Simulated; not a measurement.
**Bulk modulus B0 of some bcc solids**

Method: revPBE (PAW). References are measured values corrected to a static lattice.

Values in GPa.

```tsv
solid	reference	revPBE	error (%)
bcc Cs	2.11 (2.11–2.35)	?	?
bcc K	3.75	3.11	-17.1
bcc W	312 (300–328)	296	-5.1
bcc Ta	198	188	-5.1
bcc Fe	174	173	-0.6
bcc V	161	175	+8.7
```

Problem. Estimate the withheld revPBE value.

Solution. The errors of the other rows run from -17.1 % to +8.7 %, with a median of -5.1 %; carried to the reference 2.11 it gives 2.00 GPa. The run gives 1.67 GPa (-21 %), -16.5 % from the estimate, outside the range of the other rows; the row was drawn at random, and such an estimate is rough. Over these 6 solids the mean error is -6.7 %, the mean absolute error 9.6 % (median 6.9 %), and the worst case bcc Cs at -21 %; the value is below the reference in 5 of 6 cases.

All these references are brought to a static lattice.

Spin–orbit coupling is left out, also for the solids with elements from indium on (bcc Cs, bcc W, bcc Ta); its size isn't shown.

Brackets give the range of the sources taken for a reference, where it is wide; it can hold other temperatures.

Differences are worked out from the printed values.

Each level is taken at its own relaxed cell. For bcc Cs that cell is over a tenth larger in volume than the published one: revPBE binds the heavy alkali metals too weakly, which goes with its low bulk modulus there. The program's density-functional and Hartree–Fock values are scalar-relativistic unless marked +SOC, with PAW data made under PBE.

The program's runs of these crystals have no spin polarisation, but for bcc Fe.

Density-functional runs with spin start from parallel moments for bcc Fe.

Not in this set, of the bcc solids with a reference value in our tables and a result at some level: 5 for no value at revPBE (not run, a failed fit, an unstable or unbound cell, or a value held back for tests); 2 for sources at odds. These can be a level's best or worst cases. Solids without a released value at any level aren't counted. Layered and molecular crystals are counted apart. The metals Ce to Yb are counted apart.

References as tabulated in Levämäki et al. (2014), arXiv:1402.3671; doi:10.1021/acs.jctc.3c00612.
